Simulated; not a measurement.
We consider PbCl₂ (Pnma, No. 62), described by PBE+SOC (plane waves, PAW).

Settings: plane-wave cutoff 520 eV, 8×6×4 k mesh (along the axes of the cell as run), Fermi–Dirac smearing 0.01 eV, PAW data made under PBE.

Cell (measured lattice):

```yaml
crystal:
  lattice:
    - [4.53420, 0.00000, 0.00000]
    - [0.00000, 7.62040, 0.00000]
    - [0.00000, 0.00000, 9.04520]
  atoms:
    - { symbol: Pb, position: [0.25000, 0.73770, 0.59590] }
    - { symbol: Pb, position: [0.25000, 0.23770, 0.90410] }
    - { symbol: Pb, position: [0.75000, 0.26230, 0.40410] }
    - { symbol: Pb, position: [0.75000, 0.76230, 0.09590] }
    - { symbol: Cl, position: [0.25000, 0.62500, 0.92170] }
    - { symbol: Cl, position: [0.25000, 0.12500, 0.57830] }
    - { symbol: Cl, position: [0.75000, 0.37500, 0.07830] }
    - { symbol: Cl, position: [0.75000, 0.87500, 0.42170] }
    - { symbol: Cl, position: [0.25000, 0.52020, 0.33700] }
    - { symbol: Cl, position: [0.25000, 0.02020, 0.16300] }
    - { symbol: Cl, position: [0.75000, 0.47980, 0.66300] }
    - { symbol: Cl, position: [0.75000, 0.97980, 0.83700] }
```

What does this level give for the band gap, smallest direct gap on the k points sampled and direct gap at Γ?


- band gap: 3.17 eV (indirect)
- smallest direct gap on the k points sampled: 3.31 eV
- direct gap at Γ: 3.46 eV

Measured, for comparison: band gap 4.86 eV (temperature not stated, not corrected to a static lattice; as tabulated in Jishi et al. (2016), arXiv:1606.03425). Computed (rounded) less measured: band gap -1.69 eV.

Note: cell and atoms aren't relaxed at this level (largest force component 0.47 eV/Å, pressure 1.7 GPa).

The computed numbers hold no vibrational or temperature effects.

The result took roughly 40 core-minutes.
